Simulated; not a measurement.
## What the choice of functional does to a device estimate

A comparison from first-principles data. Gaps differ from one level of theory to the next, and quantities that depend exponentially on the gap inherit the difference many times over.

Diamond is included as a familiar case. T = 500 K, k_BT = 0.04309 eV. HSE06 is the comparison here, not the truth.

### Data

Computed with a plane-wave PAW program. the PBE gap: PBE, on the PBE cell; the HSE06 gap: HSE06, on the PBE cell. The D3 dispersion term is added in values of the rows SiSe2, GeTe.

Definitions used: opening = HSE06 − PBE; ratio = HSE06/PBE; n_i ∝ exp(−E_g/2k_BT), so decades = opening/(2k_BT ln 10); edge shift = 1239.8 nm × (1/first gap − 1/last gap).

```tsv
crystal	PBE gap (eV)	HSE06 gap (eV)	measured gap (eV)	opening (eV)	ratio	change in n_i (decades)	edge shift (nm)
diamond, reference	4.13	5.28	5.48	1.150	1.28	5.8	65.4
4H-GaN	1.62	2.85	–	1.230	1.76	6.2	330
ZnTe (zinc blende)	1.08	2.07	2.43	0.990	1.92	5.0	549
4H-BN	5.50	6.88	–	1.380	1.25	7.0	45.2
SiSe2 (Ibam)	1.48	2.40	–	0.920	1.62	4.6	321
GeTe (R3m)	0.55	0.83	–	0.280	1.51	1.4	760
```

Model phases, started by placing the elements on a structure type or from a typed cell, with no claim that they are known: 4H-GaN; 4H-BN. Runs started from generated or typed cells: diamond (from a beta-Sn-type cell that relaxed to diamond); ZnTe. Of the phases: diamond is metastable against graphite at zero pressure. Over 15 meV/atom above the lowest phase of their formula at hand: 4H-BN (68 meV/atom, against layered R3m BN by r²SCAN without a dispersion term, so the order of the two is uncertain). Spin–orbit coupling is left out unless named; in separate runs it moves the gap by ZnTe −0.27 eV (r²SCAN), GeTe −0.14 eV (PBE); it moves the gap of 4H-GaN, SiSe2 by under 0.05 eV.

### Worked example

Arithmetic for GeTe:

1. gap opening: 0.83 − 0.55 = 0.280 eV
2. ratio: 0.83/0.55 = 1.51
3. change in n_i: 0.280/(2 × 0.04309 × 2.3026) = 1.4 decades
4. edge shift: 1239.8/0.55 − 1239.8/0.83 = 760 nm

The steps for diamond:

- gap opening: 5.28 − 4.13 = 1.150 eV
- ratio: 5.28/4.13 = 1.28
- change in n_i: 1.150/(2 × 0.04309 × 2.3026) = 5.8 decades
- edge shift: 1239.8/4.13 − 1239.8/5.28 = 65.4 nm

### Result

Ranking by gap opening, highest first: 4H-BN (1.380 ± 0.099), 4H-GaN (1.230 ± 0.099) ≈ diamond (1.150 ± 0.099), ZnTe (0.990 ± 0.099) ≈ SiSe2 (0.920 ± 0.099), GeTe (0.280 ± 0.099). The ± follows from allowances picked for this note (PBE gap 0.07 eV, HSE06 gap 0.07 eV), carried to first order and added in quadrature; ≈ joins neighbours closer than their two ± added in quadrature.

Gap opening rises with the PBE gap in these rows (rank correlation 0.89 over 6 rows).

The PBE gap, computed minus measured: diamond −1.35 eV, ZnTe −1.35 eV. The miss passes 2.5 times the allowance (10 % at least for gaps, and where none is set) for ZnTe; the cause may lie in the method, in the phase or state computed, or in the measured entry. The HSE06 gap, computed minus measured: diamond −0.20 eV, ZnTe −0.36 eV.

### Caveats

All gaps of a row belong to one cell; the dearer levels use coarser meshes. Where several phases of a formula are at hand, those over 0.1 eV/atom above the lowest were not drawn (by r²SCAN where it compared them, else by the largest value; a layered or molecular lowest phase counts only with a dispersion term); other phases could lie lower still. Crystals of Pb, Bi, Tl or Hg, those whose gap spin–orbit coupling moves by over 0.3 eV, and those of Te, I or Sb with no such test at hand were not drawn. Rows were sampled with a lean to familiar crystals, related or not, whatever their agreement with measurement; tables with many equal figures were not kept. Limits of the draw: first gap over 0.2 eV; no magnets, V to Ni, Ru, Rh, Os or Ir; no unfamiliar magnets, and cubic perovskites only if shown or known to be stable. As a rule kept out of such tables: 4f compounds, open-shell compounds run without a Hubbard term, cells found unstable in the tests at hand, cells close to a higher symmetry, and runs set to a pressure or over 12 % in volume from the crystal's fullest run. A dash marks a value that is not given here.

A measured value of the kinds listed is shown where the reference table holds a checked lead value of that kind for the structure, not marked there as doubtful, approximate or recalled, whatever its agreement with ours; values from the Materials Project, the COD, web pages and sources after 2024 are not used, and direct gaps only where our runs find the gap direct. Sources of the measured entries: diamond gap (0 K or low temperature), as given in arXiv:1206.3780. ZnTe gap (direct; static lattice; a zero-point shift of 40 meV undone), as given in Miglio et al. 2020, arXiv:2011.12765. Differences from them hold thermal and zero-point effects unless the basis says static lattice.
